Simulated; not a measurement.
# CClF3: geometry and vibrations

Aim: relax CClF3 from a cheap starting geometry, then compute its harmonic vibrations to see whether it is a minimum and to get the zero-point energy and entropy, and look at its orbitals and charge.

Program: an electronic-structure code, Gaussian basis. Level of theory: RKS PBE0-D4/def2-TZVP. These are calculated values, not measurements.

Levels to be run: relaxation at PBE-D4/def2-SVP; relaxation at PBE0-D4/def2-TZVP; harmonic vibrations at the same level; a single point in def2-TZVPP for the fields.

**Measured values to compare with.**

From NIST CCCBDB Release 22 (SRD 101), experimental dipoles, for the gas of CClF3: dipole moment 0.5 D.

The results are compared with them further down.

## (1) Where the work starts

SMILES `FC(F)(F)Cl`, 5 atoms, charge 0, spin multiplicity 1.

Atoms are counted from 1 here; the program's logs count them from 0.

Bond lengths: F1–C2 1.372 Å, C2–F3 1.381 Å, C2–F4 1.393 Å, C2–Cl5 1.758 Å. Angles: F1–C2–F3 109.5°, F1–C2–F4 103.9°, F1–C2–Cl5 112.9°, F3–C2–F4 110.8°, F3–C2–Cl5 110.6°, F4–C2–Cl5 109.0°.

The start is a force-field geometry with small random shifts, so a cheaper pass at PBE-D4/def2-SVP comes first.

## (2) Optimising with PBE-D4/def2-SVP (cheap first pass)

File in.yaml:

```yaml
crystal:
  periodic: [false, false, false]
  atoms:
    - {symbol: F, position_ang: [0.242500, -0.011700, 1.367300]}
    - {symbol: C, position_ang: [-0.020900, -0.058800, 0.021400]}
    - {symbol: F, position_ang: [-1.324800, -0.466400, -0.178400]}
    - {symbol: F, position_ang: [0.874400, -1.009600, -0.462700]}
    - {symbol: Cl, position_ang: [0.278600, 1.472800, -0.789000]}
basis:
  gaussian: {orbitals: def2-SVP}
hamiltonian: {xc: pbe, dispersion: d4}
relax: {f_tol: 0.03, max_steps: 200}
```

On the command line:

```
$ dft run in.yaml --threads 2 --pin off --events-out ev --progress --plain --max-ram 32768MiB --backend cpu
```

Standard output, cut to the lines that bear on the results:

```text
Functional definition: PBE
  name "PBE"
  cite "Perdew, Burke & Ernzerhof, Phys. Rev. Lett. 77, 3865 (1996) doi:10.1103/PhysRevLett.77.3865"
  parent pbe
[...]
797 factors; their error is unknown
[...]
mean field -21685.28122681 eV, -796.9193862736 hartree, gradient 7.2e-5 eV, S^2 0.000000; 0 other end points of the search recorded, 0 dependent functions left out
[...]
reference -21685.28124064 eV, -796.9193867819 hartree; 25, 25 occupied and 49, 49 virtual orbitals, 797 factors
relax step   1: F+E_penalty+E_count = -21685.36980229 eV  Δ(F+E_penalty+E_count) = +0.000e0 eV  max|allowed force component| = 1.918e0 eV/Å  Δτ_max = 0.0000 Å  (23 SCF iters, accepted)
[...]
relax step   3: F+E_penalty+E_count = -21685.53768883 eV  Δ(F+E_penalty+E_count) = -3.377e-2 eV  max|allowed force component| = 2.840e-1 eV/Å  Δτ_max = 0.0289 Å  (27 SCF iters, accepted)
[...]
relax step   4: F+E_penalty+E_count = -21685.54096561 eV  Δ(F+E_penalty+E_count) = -3.277e-3 eV  max|allowed force component| = 2.613e-2 eV/Å  Δτ_max = 0.0086 Å  (26 SCF iters, accepted)
797 factors; their error is unknown
mean field -21685.45196018 eV, -796.9256606095 hartree, gradient 2.5e-5 eV, S^2 0.000000; 1 other end points of the search recorded, 0 dependent functions left out
[...]
reference -21685.45197416 eV, -796.9256611231 hartree; 25, 25 occupied and 49, 49 virtual orbitals, 797 factors
Total energy: -21685.54097959 eV, -796.9289320122 hartree
Atom 0 at     0.216203     0.021064     1.341423 Å, force    -0.004684    -0.026133    -0.007784 eV/Å
Atom 1 at    -0.003021    -0.087001     0.028336 Å, force     0.003419     0.025943    -0.012441 eV/Å
Atom 2 at    -1.264381    -0.478923    -0.169594 Å, force     0.012062    -0.016541     0.012817 eV/Å
Atom 3 at     0.821471    -1.009475    -0.474848 Å, force    -0.015057    -0.008354     0.021095 eV/Å
Atom 4 at     0.279528     1.480634    -0.766717 Å, force     0.004261     0.025085    -0.013688 eV/Å
Dipole moment:     0.004874     0.026793    -0.013621 e Å
```

Wall time 5 s (2 threads, shared host).

The steps of the relaxation:

```tsv
step	energy from step 1 (eV)	largest force component (eV/Å)
1	0.0000	1.9183
2	-0.1341	1.1176
3	-0.1679	0.2840
4	-0.1712	0.0261
```

Close pairs (by a distance rule), those that changed most:

```tsv
bond	before (Å)	after (Å)	change (Å)
C2–F4	1.393	1.336	-0.057
C2–F3	1.381	1.336	-0.045
F1–C2	1.372	1.336	-0.037
C2–Cl5	1.758	1.780	+0.022
```

## (3) Optimising with PBE0-D4/def2-TZVP

File in.yaml:

```yaml
crystal:
  periodic: [false, false, false]
  atoms:
    - {symbol: F, position_ang: [0.216203, 0.021064, 1.341423]}
    - {symbol: C, position_ang: [-0.003021, -0.087001, 0.028336]}
    - {symbol: F, position_ang: [-1.264381, -0.478923, -0.169594]}
    - {symbol: F, position_ang: [0.821471, -1.009475, -0.474848]}
    - {symbol: Cl, position_ang: [0.279528, 1.480634, -0.766717]}
basis:
  gaussian: {orbitals: def2-TZVP}
hamiltonian: {xc: pbe0, dispersion: d4}
relax: {f_tol: 0.005, max_steps: 150}
```

Same command.

Standard output, cut to the lines that bear on the results:

```text
Functional definition: PBE0
  name "PBE0"
  cite "Adamo & Barone, J. Chem. Phys. 110, 6158 (1999) doi:10.1063/1.478522"
  cite "Perdew, Burke & Ernzerhof, Phys. Rev. Lett. 77, 3865 (1996) doi:10.1103/PhysRevLett.77.3865"
  parent pbe
[...]
916 factors; their error is unknown
[...]
mean field -21701.79577436 eV, -797.5262847023 hartree, gradient 1.2e-5 eV, S^2 0.000000; 0 other end points of the search recorded, 0 dependent functions left out
[...]
reference -21701.79579126 eV, -797.5262853232 hartree; 25, 25 occupied and 136, 136 virtual orbitals, 916 factors
relax step   1: F+E_penalty+E_count = -21701.86888078 eV  Δ(F+E_penalty+E_count) = +0.000e0 eV  max|allowed force component| = 7.883e-1 eV/Å  Δτ_max = 0.0000 Å  (25 SCF iters, accepted)
[...]
916 factors; their error is unknown
[...]
mean field -21701.82132412 eV, -797.5272236384 hartree, gradient 1.2e-5 eV, S^2 0.000000; 1 other end points of the search recorded, 0 dependent functions left out
[...]
reference -21701.82134093 eV, -797.5272242563 hartree; 25, 25 occupied and 136, 136 virtual orbitals, 916 factors
Total energy: -21701.89464466 eV, -797.5299181187 hartree
Atom 0 at     0.213658     0.019108     1.326099 Å, force     0.000015     0.000044     0.000042 eV/Å
Atom 1 at    -0.002242    -0.082454     0.026069 Å, force    -0.000008    -0.000027     0.000012 eV/Å
Atom 2 at    -1.249589    -0.474647    -0.167098 Å, force    -0.000048     0.000018    -0.000026 eV/Å
Atom 3 at     0.811665    -0.998971    -0.468455 Å, force     0.000044    -0.000002    -0.000044 eV/Å
Atom 4 at     0.276309     1.463263    -0.758016 Å, force    -0.000003    -0.000033     0.000016 eV/Å
Dipole moment:     0.011614     0.064443    -0.032688 e Å
```

Wall time 22 s (2 threads, shared host).

Relaxation path:

```tsv
step	energy from step 1 (eV)	largest force component (eV/Å)
1	0.0000	0.7883
2	-0.0217	0.2903
3	-0.0256	0.1085
4	-0.0257	0.0073
5	-0.0257	0.0000
```

Distances of close pairs at the start and the end, largest changes first:

```tsv
bond	before (Å)	after (Å)	change (Å)
C2–Cl5	1.780	1.755	-0.025
C2–F4	1.336	1.322	-0.014
F1–C2	1.336	1.322	-0.014
C2–F3	1.336	1.322	-0.014
```

Mulliken charges at the end point, from the run's report:

```tsv
atom	value (e)
F1	-0.12
C2	0.42
F3	-0.12
F4	-0.12
Cl5	-0.05
```

## (4) Vibrations by finite differences

File in.yaml:

```yaml
crystal:
  periodic: [false, false, false]
  atoms:
    - {symbol: F, position_ang: [0.213658, 0.019108, 1.326099]}
    - {symbol: C, position_ang: [-0.002242, -0.082454, 0.026069]}
    - {symbol: F, position_ang: [-1.249589, -0.474647, -0.167098]}
    - {symbol: F, position_ang: [0.811665, -0.998971, -0.468455]}
    - {symbol: Cl, position_ang: [0.276309, 1.463263, -0.758016]}
basis:
  gaussian: {orbitals: def2-TZVP}
hamiltonian: {xc: pbe0, dispersion: d4}
phonons: {temperatures: {t_min: 298.15, t_max: 900, t_step: 200}}
```

Launched as before.

Standard output, cut to the lines that bear on the results:

```text
Functional definition: PBE0
  name "PBE0"
  cite "Adamo & Barone, J. Chem. Phys. 110, 6158 (1999) doi:10.1063/1.478522"
  cite "Perdew, Burke & Ernzerhof, Phys. Rev. Lett. 77, 3865 (1996) doi:10.1103/PhysRevLett.77.3865"
  parent pbe
[...]
916 factors; their error is unknown
[...]
mean field -21701.82132409 eV, -797.5272236375 hartree, gradient 1.4e-5 eV, S^2 0.000000; 0 other end points of the search recorded, 0 dependent functions left out
[...]
reference -21701.82134090 eV, -797.5272242554 hartree; 25, 25 occupied and 136, 136 virtual orbitals, 916 factors
[...]
916 factors; their error is unknown
mean field -21701.82129647 eV, -797.5272226226 hartree, gradient 9.9e-7 eV, S^2 0.000000; 0 other end points of the search recorded, 0 dependent functions left out
[...]
reference -21701.82131329 eV, -797.5272232405 hartree; 25, 25 occupied and 136, 136 virtual orbitals, 916 factors
[...]
916 factors; their error is unknown
mean field -21701.82131038 eV, -797.5272231337 hartree, gradient 9.9e-7 eV, S^2 0.000000; 0 other end points of the search recorded, 0 dependent functions left out
[...]
reference -21701.82132719 eV, -797.5272237516 hartree; 25, 25 occupied and 136, 136 virtual orbitals, 916 factors
Total energy: -21701.89464464 eV, -797.5299181179 hartree
Atom 0 at     0.213658     0.019108     1.326099 Å, force     0.000061     0.000018     0.000014 eV/Å
Atom 1 at    -0.002242    -0.082454     0.026069 Å, force    -0.000007    -0.000019     0.000009 eV/Å
Atom 2 at    -1.249589    -0.474647    -0.167098 Å, force    -0.000117     0.000012    -0.000046 eV/Å
Atom 3 at     0.811665    -0.998971    -0.468455 Å, force     0.000063     0.000015     0.000008 eV/Å
Atom 4 at     0.276309     1.463263    -0.758016 Å, force    -0.000001    -0.000027     0.000015 eV/Å
Dipole moment:     0.011612     0.064442    -0.032689 e Å
Vibrations: 348.02 348.02 474.82 565.16 565.17 794.64 1112.19 1240.12 1240.13 cm⁻¹, zero-point energy 0.414619 eV
```

Wall time 56 s (2 threads, shared host).

Motions are named by where the mode's potential energy lies. Wavenumbers, unscaled:

```tsv
mode	cm⁻¹	motion
1	348	bend
2	348	bend
3	475	C–Cl stretch with bend
4	565	bend
5	565	bend
6	795	C–F stretch with bend
7	1112	C–F stretch with bend
8	1240	C–F stretch
9	1240	C–F stretch
```

Ideal gas, rigid rotor and harmonic oscillator at 298.15 K and 1 bar, with symmetry number 3:

```tsv
term	value
zero-point energy	9.6 kcal/mol
H(298) − E	12.8 kcal/mol
entropy, translation	166.8 J/(mol K)
entropy, rotation	99.8 J/(mol K)
entropy, vibration	18.6 J/(mol K)
entropy, total	285.2 J/(mol K)
```

## (5) A single point for the fields

in.yaml, as its differences from that of step 4:

```diff
@@ -9,4 +9,4 @@
 basis:
-  gaussian: {orbitals: def2-TZVP}
+  gaussian: {orbitals: def2-TZVPP}
 hamiltonian: {xc: pbe0, dispersion: d4}
-phonons: {temperatures: {t_min: 298.15, t_max: 900, t_step: 200}}
+output: {orbitals: {seedname: orbitals}}
```

Same command.

Standard output:

```text
Functional definition: PBE0
  name "PBE0"
  cite "Adamo & Barone, J. Chem. Phys. 110, 6158 (1999) doi:10.1063/1.478522"
  cite "Perdew, Burke & Ernzerhof, Phys. Rev. Lett. 77, 3865 (1996) doi:10.1103/PhysRevLett.77.3865"
  parent pbe
  parameter a = 0.25
  parameter kappa = 0.804
  parameter beta = 0.06672455060314922
  exchange = (1 - a)*pbe_x(kappa = kappa, mu = beta*pi^2/3) + a*exact_x
  correlation = pbe_c(beta = beta)
973 factors; their error is unknown
mean field evaluation 1: about -21699.7402 eV, gradient 4.0e1 eV
mean field evaluation 2: about -21697.6266 eV, gradient 5.7e1 eV
mean field evaluation 4: about -21701.7550 eV, gradient 1.1e0 eV
mean field evaluation 8: about -21701.8222 eV, gradient 3.9e-2 eV
mean field evaluation 16: about -21701.8222 eV, gradient 1.0e-5 eV
mean field -21701.82224718 eV, -797.5272575606 hartree, gradient 1.0e-5 eV, S^2 0.000000; 0 other end points of the search recorded, 0 dependent functions left out
reference -21701.82226400 eV, -797.5272581786 hartree; 25, 25 occupied and 141, 141 virtual orbitals, 973 factors
Total energy: -21701.89556773 eV, -797.5299520411 hartree
```

Run time: 2.9 s. Hardware: 2 threads, shared host.

Orbitals, density, ELF and potential are computed afterwards from the orbital file.

Frontier orbitals at PBE0-D4/def2-TZVPP, with the share of their density that lies nearest to each atom:

```tsv
orbital	energy (eV)	lies on
HOMO	-10.05	Cl5 89 %
LUMO	0.10	Cl5 57 %; C2 34 %
```

ELF in a plane through or near 2 of the atoms.

Ten even steps from ' ' (0.00) to '@' (0.91):
```
                                                        
                                                        
                                                        
                          ........                      
              ....      ..==++**++--..                  
          ..::==--::    --##%%%%%%**==..                
        ::==**####**::  --%%@@++##%%**==..              
        --**%%@@@@%%++  ::##%%--++@@##==..              
        ==##@@@@@@@@%%::::++%%%%%%##==::                
      ..==##@@@@%%##%%**==--====::..                    
      ..==##@@@@@@%%%%**========::..                    
        ==##@@@@@@@@##::::++##%%%%##++::                
        --**%%@@@@%%==  ::##%%::==@@##==..              
        ::==**####**::  --%%@@++##%%**==..              
          ..::==--..    --##%%%%%%**==..                
              ....      ..==****++--..                  
                          ........                      
                                                        
                                                        
                                                        
```
The map spans 8.6 Å across and 7.3 Å up, centred on the molecule. Atoms in the plane (x, y in Å): F1 (0.5, 1.1), F4 (0.5, -1.1).

log10 of the density (e/Å³) in the same plane.

Values, 10 rows by 14 columns:
```
-4.0 -4.0 -4.0 -4.0 -4.0 -4.0 -4.0 -4.0 -4.0 -4.0 -4.0 -4.0 -4.0 -4.0
-4.0 -4.0 -4.0 -4.0 -3.8 -3.8 -3.1 -2.7 -2.7 -3.2 -4.0 -4.0 -4.0 -4.0
-3.7 -3.8 -2.9 -2.4 -2.2 -2.3 -1.5 -0.8 -0.7 -1.5 -2.5 -3.7 -4.0 -4.0
-3.6 -3.0 -2.0 -1.3 -1.0 -1.2 -0.6  0.7  1.0 -0.6 -1.9 -3.1 -4.0 -4.0
-3.6 -2.5 -1.3 -0.4  0.0 -0.3 -0.4  0.4  0.5 -0.7 -2.0 -3.2 -4.0 -4.0
-3.5 -2.5 -1.1 -0.2  0.2  0.0 -0.3  0.0 -0.3 -1.2 -2.2 -3.3 -4.0 -4.0
-3.8 -2.8 -1.7 -0.9 -0.6 -0.8 -0.5  0.8  1.1 -0.5 -1.9 -3.1 -4.0 -4.0
-4.0 -3.5 -2.5 -2.0 -1.8 -1.8 -1.1 -0.1  0.0 -1.1 -2.2 -3.4 -4.0 -4.0
-4.0 -4.0 -3.6 -3.1 -3.0 -2.9 -2.3 -1.8 -1.8 -2.3 -3.2 -4.0 -4.0 -4.0
-4.0 -4.0 -4.0 -4.0 -4.0 -4.0 -3.8 -3.4 -3.4 -4.0 -4.0 -4.0 -4.0 -4.0
```
The map spans 8.6 Å across and 7.3 Å up, centred on the molecule. Atoms in the plane (x, y in Å): F1 (0.5, 1.1), F4 (0.5, -1.1).

On the surface of density 0.002 e/bohr³ the electrostatic potential runs, from the 1st to the 99th percentile, from -0.13 V near F3 to 1.01 V near Cl5.

## (6) Outcome

| quantity | value |
| --- | --- |
| point group | C3v |
| steps | 4 + 5 |
| shift from the start (rms) | 0.055 Å |
| total energy | -21701.8946 eV |
| dispersion term | -73 meV |
| dipole moment | 0.35 D |
| lowest, highest wavenumber | 348, 1240 cm⁻¹ |
| zero-point energy | 9.6 kcal/mol |
| entropy at 298.15 K | 285.2 J/(mol K) |
| HOMO, LUMO | -10.05, 0.10 eV |

**Reading.** The atoms moved 0.06 Å (rms) from the start; the bond that changed most is C2–F4, from 1.393 to 1.322 Å. No mode is imaginary: a true minimum at this level. The stiffest mode, 1240 cm⁻¹, is a C–F stretch. The largest Mulliken charge, +0.42 e, sits on C2. The HOMO lies mostly on Cl5 89 % and the LUMO on Cl5 57 %; C2 34 %.

Measured value: 0.5 D (NIST CCCBDB Release 22 (SRD 101), experimental dipoles); the calculated dipole, 0.35 D, differs by -0.15 D.
